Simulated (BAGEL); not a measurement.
# C2H5F (SMILES CCF): HF/def2-SVP (DC, density fitting with svp-jkfit)

What is the energy change on altering one bond length of C2H5F at HF/def2-SVP (DC, density fitting with svp-jkfit)? 

Program for the calculation: BAGEL 1.2.2.

**The experiment to reproduce.**

From NIST CCCBDB, for the gas: dipole moment 1.96 D.

The runs below are set against these values where they give the same quantity.

### 1 The system as given

The species is C2H5F (8 atoms), meant as a singlet with charge 0. As SMILES, `CCF`. The coordinates come from a PBE0-D4/def2-TZVP relaxation.

Bond lengths: C1–C2 1.504 Å, C2–F3 1.386 Å, C1–H4 1.093 Å, C1–H5 1.092 Å, C1–H6 1.091 Å, C2–H7 1.094 Å, C2–H8 1.094 Å. Some angles: C1–C2–F3 110.1°, C1–C2–H7 111.6°, C1–C2–H8 111.6°, F3–C2–H7 107.4°, F3–C2–H8 107.4°, C2–C1–H4 109.9°, C2–C1–H5 110.8°, C2–C1–H6 110.8°, H7–C2–H8 108.6°, H4–C1–H5 108.4°.

### 2 A single-point energy at HF/def2-SVP (DC, density fitting with svp-jkfit)

hf.json reads:

```json
{ "bagel": [

{
  "title": "molecule",
  "basis": "svp",
  "df_basis": "svp-jkfit",
  "angstrom": true,
  "geometry": [
    { "atom": "C", "xyz": [   -0.431700,    0.566900,   -0.264600 ] },
    { "atom": "C", "xyz": [    0.378400,   -0.599100,    0.230500 ] },
    { "atom": "F", "xyz": [    1.663300,   -0.186400,    0.546500 ] },
    { "atom": "H", "xyz": [   -1.443900,    0.237400,   -0.512600 ] },
    { "atom": "H", "xyz": [    0.018600,    0.998500,   -1.160400 ] },
    { "atom": "H", "xyz": [   -0.500300,    1.343000,    0.499800 ] },
    { "atom": "H", "xyz": [    0.464000,   -1.381500,   -0.529800 ] },
    { "atom": "H", "xyz": [   -0.056300,   -1.036000,    1.134800 ] }
  ]
},
{
  "title": "hf"
},
{
  "title": "dhf",
  "gaunt": false,
  "breit": false,
  "pop": true
}

]}
```

Launch:

```bash
BAGEL_NUM_THREADS=1 BAGEL hf.json > hf.out
```

Output:

```text
* using 1 threads per process

  ===============================================================
  ===============================================================

  *** Geometry ***

  { "atom" : "C", "xyz" : [     -0.815795,      1.071286,     -0.500022 ] },
  { "atom" : "C", "xyz" : [      0.715072,     -1.132135,      0.435582 ] },
  { "atom" : "F", "xyz" : [      3.143181,     -0.352245,      1.032735 ] },
  { "atom" : "H", "xyz" : [     -2.728576,      0.448621,     -0.968674 ] },
  { "atom" : "H", "xyz" : [      0.035149,      1.886892,     -2.192838 ] },
  { "atom" : "H", "xyz" : [     -0.945430,      2.537902,      0.944485 ] },
  { "atom" : "H", "xyz" : [      0.876833,     -2.610657,     -1.001177 ] },
  { "atom" : "H", "xyz" : [     -0.106392,     -1.957756,      2.144461 ] },

  Number of auxiliary basis functions:      317

  Since a DF basis is specified, we compute 2- and 3-index integrals:
    o Being stored without compression. Storage requirement is 0.011 GB

  Number of basis functions:       67
  Number of electrons      :       26

    * METHOD: MOLECULE                             0.09

  *** RHF ***

  === Nuclear Repulsion ===
    79.4159691191

      * DIIS with orbital gradients will be used.

  === RHF iteration (svp) ===
      0       -177.81705574          0.01822007           0.02
      1       -177.91758694          0.00901383           0.02
      2       -177.94248052          0.00186467           0.02
      3       -177.94377251          0.00058877           0.02
      4       -177.94387353          0.00008169           0.02
      5       -177.94387719          0.00001815           0.02
      6       -177.94387744          0.00000394           0.02
      7       -177.94387745          0.00000085           0.02
      8       -177.94387745          0.00000024           0.02
      9       -177.94387745          0.00000007           0.02
     10       -177.94387745          0.00000002           0.02
     11       -177.94387745          0.00000000           0.02
    * SCF iteration converged.

    * Permanent dipole moment:
           (    0.803443,     0.185647,     0.212611) a.u.

    * METHOD: HF                                   0.28

  *** Geometry (Relativistic) ***

  *** Dirac HF ***

  === Nuclear Repulsion ===
    79.4159691191

      * DIIS with orbital gradients will be used.

  === Dirac RHF iteration (svp, RKB) ===
      0       -178.06505699          0.00005009           1.55
      1       -178.06505969          0.00000975           1.56
      2       -178.06506058          0.00000590           1.62
      3       -178.06506096          0.00000095           1.62
      4       -178.06506099          0.00000027           1.68
imaginary part of energy is nonzero!! Perhaps Fock is not Hermite for some reasons 4.391846804e-12
      5       -178.06506099          0.00000009           1.65
      6       -178.06506099          0.00000001           1.64
      7       -178.06506099          0.00000000           1.57
    * SCF iteration converged.

    * Permanent dipole moment: Dirac Hartree-Fock
           (    0.801049,     0.185025,     0.211992) a.u.
    * Printing out population analysis to dhf.log

    * METHOD: DHF                                 15.14

  ===============================================================
```

dhf.log:

```text
spatial MO 1 c_0:s     -0.00003186
spatial MO 1 c_0:p     -0.00002968
spatial MO 1 c_0:d     -0.00000000
spatial MO 1 c_1:s      0.00047223
spatial MO 1 c_1:p      0.00027749
spatial MO 1 c_1:d      0.00000155
spatial MO 1 f_0:s      0.99935929
spatial MO 1 f_0:p      0.00000029
spatial MO 1 f_0:d      0.00000002
spatial MO 1 h_0:s      0.00000070
spatial MO 1 h_0:p     -0.00000000
spatial MO 1 h_1:s     -0.00000050
spatial MO 1 h_1:p     -0.00000000
spatial MO 1 h_2:s     -0.00000050
spatial MO 1 h_2:p     -0.00000000
spatial MO 1 h_3:s     -0.00002446
spatial MO 1 h_3:p     -0.00000005
spatial MO 1 h_4:s     -0.00002447
spatial MO 1 h_4:p     -0.00000005

spatial MO 1 Positive energy basis functions: 0.99902264
spatial MO 1 Negative energy basis functions: 0.00097736

spatial MO 2 c_0:s      0.00035129
spatial MO 2 c_0:p      0.00029895
spatial MO 2 c_0:d     -0.00001471
spatial MO 2 c_1:s      0.99897956
spatial MO 2 c_1:p     -0.00000039
spatial MO 2 c_1:d     -0.00000004
spatial MO 2 f_0:s     -0.00003815
spatial MO 2 f_0:p     -0.00027663
spatial MO 2 f_0:d     -0.00000646
spatial MO 2 h_0:s      0.00000919
spatial MO 2 h_0:p      0.00000016
spatial MO 2 h_1:s      0.00000552
spatial MO 2 h_1:p      0.00000012
spatial MO 2 h_2:s      0.00000552
spatial MO 2 h_2:p      0.00000012
spatial MO 2 h_3:s      0.00042347
spatial MO 2 h_3:p     -0.00008048
[... 492 lines left out ...]
spatial MO 65 Positive energy basis functions: 0.99986145
spatial MO 65 Negative energy basis functions: 0.00013855

spatial MO 66 c_0:s      0.00007015
spatial MO 66 c_0:p      0.00118221
spatial MO 66 c_0:d      0.03681379
spatial MO 66 c_1:s     -0.00002919
spatial MO 66 c_1:p      0.00035157
spatial MO 66 c_1:d      0.11420320
spatial MO 66 f_0:s      0.00004337
spatial MO 66 f_0:p      0.00405289
spatial MO 66 f_0:d      0.82826529
spatial MO 66 h_0:s      0.00206154
spatial MO 66 h_0:p      0.00373018
spatial MO 66 h_1:s      0.00023586
spatial MO 66 h_1:p      0.00148333
spatial MO 66 h_2:s      0.00023418
spatial MO 66 h_2:p      0.00148117
spatial MO 66 h_3:s      0.00012377
spatial MO 66 h_3:p      0.00279786
spatial MO 66 h_4:s      0.00012333
spatial MO 66 h_4:p      0.00277550

spatial MO 66 Positive energy basis functions: 0.99986128
spatial MO 66 Negative energy basis functions: 0.00013872

spatial MO 67 c_0:s      0.00000645
spatial MO 67 c_0:p     -0.00007352
spatial MO 67 c_0:d      0.00294843
spatial MO 67 c_1:s      0.00292530
spatial MO 67 c_1:p      0.01105720
spatial MO 67 c_1:d      0.08497522
spatial MO 67 f_0:s      0.02870882
spatial MO 67 f_0:p      0.00729785
spatial MO 67 f_0:d      0.85870675
spatial MO 67 h_0:s      0.00013874
spatial MO 67 h_0:p      0.00087471
spatial MO 67 h_1:s      0.00002052
spatial MO 67 h_1:p      0.00043067
spatial MO 67 h_2:s      0.00002050
spatial MO 67 h_2:p      0.00043066
spatial MO 67 h_3:s      0.00064526
spatial MO 67 h_3:p      0.00012047
spatial MO 67 h_4:s      0.00064527
spatial MO 67 h_4:p      0.00012070

spatial MO 67 Positive energy basis functions: 0.99983935
spatial MO 67 Negative energy basis functions: 0.00016065
```

Run time: 16 s. Hardware: 1 thread of Arm Neoverse V1, shared host; peak memory 0.33 GiB.

### 3 The distorted shape at the same level

job.json reads:

```json
{ "bagel" : [

{
  "title" : "molecule",
  "basis" : "svp",
  "df_basis" : "svp-jkfit",
  "angstrom" : "true",
  "geometry" : [
    { "atom" : "C", "xyz" : [      -0.656833,       0.351117,       0.183265 ] },
    { "atom" : "C", "xyz" : [       0.153267,      -0.814883,       0.678365 ] },
    { "atom" : "F", "xyz" : [       1.438167,      -0.402183,       0.994365 ] },
    { "atom" : "H", "xyz" : [      -1.669033,       0.021617,      -0.064735 ] },
    { "atom" : "H", "xyz" : [       0.018600,       0.998500,      -1.160400 ] },
    { "atom" : "H", "xyz" : [      -0.725433,       1.127217,       0.947665 ] },
    { "atom" : "H", "xyz" : [       0.238867,      -1.597283,      -0.081935 ] },
    { "atom" : "H", "xyz" : [      -0.281433,      -1.251783,       1.582665 ] }
  ]
},

{ "title" : "hf" },

{ "title" : "dhf", "gaunt" : "false", "breit" : "false", "pop" : "true" }

]}
```

Launch:

```bash
BAGEL_NUM_THREADS=1 BAGEL job.json > job.out
```

Output:

```text
* using 1 threads per process

  ===============================================================
  ===============================================================

  *** Geometry ***

  { "atom" : "C", "xyz" : [     -1.241234,      0.663515,      0.346321 ] },
  { "atom" : "C", "xyz" : [      0.289633,     -1.539906,      1.281924 ] },
  { "atom" : "F", "xyz" : [      2.717742,     -0.760016,      1.879078 ] },
  { "atom" : "H", "xyz" : [     -3.154015,      0.040850,     -0.122331 ] },
  { "atom" : "H", "xyz" : [      0.035149,      1.886892,     -2.192838 ] },
  { "atom" : "H", "xyz" : [     -1.370870,      2.130131,      1.790827 ] },
  { "atom" : "H", "xyz" : [      0.451393,     -3.018427,     -0.154835 ] },
  { "atom" : "H", "xyz" : [     -0.531831,     -2.365527,      2.990803 ] },

  Number of auxiliary basis functions:      317

  Since a DF basis is specified, we compute 2- and 3-index integrals:
    o Being stored without compression. Storage requirement is 0.011 GB

  Number of basis functions:       67
  Number of electrons      :       26

    * METHOD: MOLECULE                             0.09

  *** RHF ***

  === Nuclear Repulsion ===
    77.8494679285

      * DIIS with orbital gradients will be used.

  === RHF iteration (svp) ===
      0       -177.72806250          0.01784145           0.02
      1       -177.83094565          0.00926449           0.02
      2       -177.85809452          0.00182567           0.02
      3       -177.85957274          0.00053034           0.02
      4       -177.85967084          0.00012469           0.02
      5       -177.85968004          0.00002898           0.02
      6       -177.85968079          0.00000953           0.02
      7       -177.85968084          0.00000221           0.02
      8       -177.85968084          0.00000047           0.02
      9       -177.85968084          0.00000016           0.02
     10       -177.85968084          0.00000007           0.02
     11       -177.85968084          0.00000002           0.02
     12       -177.85968084          0.00000001           0.02
    * SCF iteration converged.

    * Permanent dipole moment:
           (    0.884407,     0.325838,    -0.014096) a.u.

    * METHOD: HF                                   0.29

  *** Geometry (Relativistic) ***

  *** Dirac HF ***

  === Nuclear Repulsion ===
    77.8494679285

      * DIIS with orbital gradients will be used.

  === Dirac RHF iteration (svp, RKB) ===
      0       -177.98086201          0.00005008           1.57
      1       -177.98086477          0.00000973           1.64
imaginary part of energy is nonzero!! Perhaps Fock is not Hermite for some reasons -1.203090145e-12
      2       -177.98086566          0.00000588           1.67
      3       -177.98086604          0.00000098           1.63
      4       -177.98086607          0.00000031           1.67
      5       -177.98086607          0.00000010           1.63
      6       -177.98086607          0.00000002           1.56
imaginary part of energy is nonzero!! Perhaps Fock is not Hermite for some reasons 1.510948268e-12
      7       -177.98086607          0.00000001           1.50
    * SCF iteration converged.

    * Permanent dipole moment: Dirac Hartree-Fock
           (    0.882271,     0.325609,    -0.015433) a.u.
    * Printing out population analysis to dhf.log

    * METHOD: DHF                                 15.08

  ===============================================================
```

dhf.log:

```text
spatial MO 1 c_0:s     -0.00003272
spatial MO 1 c_0:p     -0.00003148
spatial MO 1 c_0:d     -0.00000000
spatial MO 1 c_1:s      0.00047644
spatial MO 1 c_1:p      0.00027682
spatial MO 1 c_1:d      0.00000145
spatial MO 1 f_0:s      0.99935840
spatial MO 1 f_0:p      0.00000030
spatial MO 1 f_0:d      0.00000002
spatial MO 1 h_0:s      0.00000068
spatial MO 1 h_0:p     -0.00000000
spatial MO 1 h_1:s     -0.00000021
spatial MO 1 h_1:p     -0.00000000
spatial MO 1 h_2:s     -0.00000051
spatial MO 1 h_2:p     -0.00000000
spatial MO 1 h_3:s     -0.00002433
spatial MO 1 h_3:p     -0.00000004
spatial MO 1 h_4:s     -0.00002476
spatial MO 1 h_4:p     -0.00000005

spatial MO 1 Positive energy basis functions: 0.99902264
spatial MO 1 Negative energy basis functions: 0.00097736

spatial MO 2 c_0:s      0.00043159
spatial MO 2 c_0:p      0.00030857
spatial MO 2 c_0:d     -0.00001613
spatial MO 2 c_1:s      0.99888463
spatial MO 2 c_1:p     -0.00000197
spatial MO 2 c_1:d     -0.00000007
spatial MO 2 f_0:s     -0.00003723
spatial MO 2 f_0:p     -0.00027508
spatial MO 2 f_0:d     -0.00000641
spatial MO 2 h_0:s      0.00001042
spatial MO 2 h_0:p      0.00000027
spatial MO 2 h_1:s      0.00000112
spatial MO 2 h_1:p      0.00000000
spatial MO 2 h_2:s      0.00000666
spatial MO 2 h_2:p      0.00000020
spatial MO 2 h_3:s      0.00042515
spatial MO 2 h_3:p     -0.00007852
[... 492 lines left out ...]
spatial MO 65 Positive energy basis functions: 0.99986148
spatial MO 65 Negative energy basis functions: 0.00013852

spatial MO 66 c_0:s     -0.00000410
spatial MO 66 c_0:p      0.00088206
spatial MO 66 c_0:d      0.03177656
spatial MO 66 c_1:s     -0.00002094
spatial MO 66 c_1:p      0.00058228
spatial MO 66 c_1:d      0.11409812
spatial MO 66 f_0:s      0.00004201
spatial MO 66 f_0:p      0.00394079
spatial MO 66 f_0:d      0.83448790
spatial MO 66 h_0:s      0.00161227
spatial MO 66 h_0:p      0.00303616
spatial MO 66 h_1:s     -0.00001014
spatial MO 66 h_1:p      0.00044850
spatial MO 66 h_2:s      0.00073108
spatial MO 66 h_2:p      0.00164909
spatial MO 66 h_3:s      0.00004670
spatial MO 66 h_3:p      0.00020711
spatial MO 66 h_4:s      0.00008362
spatial MO 66 h_4:p      0.00641094

spatial MO 66 Positive energy basis functions: 0.99986133
spatial MO 66 Negative energy basis functions: 0.00013867

spatial MO 67 c_0:s     -0.00002064
spatial MO 67 c_0:p     -0.00008682
spatial MO 67 c_0:d      0.00275923
spatial MO 67 c_1:s      0.00285418
spatial MO 67 c_1:p      0.01127698
spatial MO 67 c_1:d      0.08375903
spatial MO 67 f_0:s      0.02838818
spatial MO 67 f_0:p      0.00730116
spatial MO 67 f_0:d      0.86057374
spatial MO 67 h_0:s      0.00012359
spatial MO 67 h_0:p      0.00092010
spatial MO 67 h_1:s      0.00000833
spatial MO 67 h_1:p      0.00021916
spatial MO 67 h_2:s      0.00003569
spatial MO 67 h_2:p      0.00040506
spatial MO 67 h_3:s      0.00066141
spatial MO 67 h_3:p      0.00014983
spatial MO 67 h_4:s      0.00058941
spatial MO 67 h_4:p      0.00008237

spatial MO 67 Positive energy basis functions: 0.99983939
spatial MO 67 Negative energy basis functions: 0.00016061
```

Wall time 16 s (1 thread of Arm Neoverse V1, shared host); peak memory 0.32 GiB.

### 4 Results

At HF/def2-SVP (DC, density fitting with svp-jkfit):

| quantity | value |
| --- | --- |
| first shape: total energy | -178.06506 Eh |
| first shape: dipole moment | 2.16 D |
| distorted shape: total energy | -177.98087 Eh |
| distorted shape: dipole moment | 2.39 D |
| energy change with the C1–H5 bond stretched from 1.092 to 1.637 Å | 2.291 eV |

With the C1–H5 bond stretched from 1.092 to 1.637 Å the energy rises by 2.29 eV (53 kcal/mol). The first shape isn't relaxed at this level, so the change isn't measured from a minimum. The measured dipole moment is 1.96 D (NIST CCCBDB); the computed value is 0.20 D (10 %) too high.
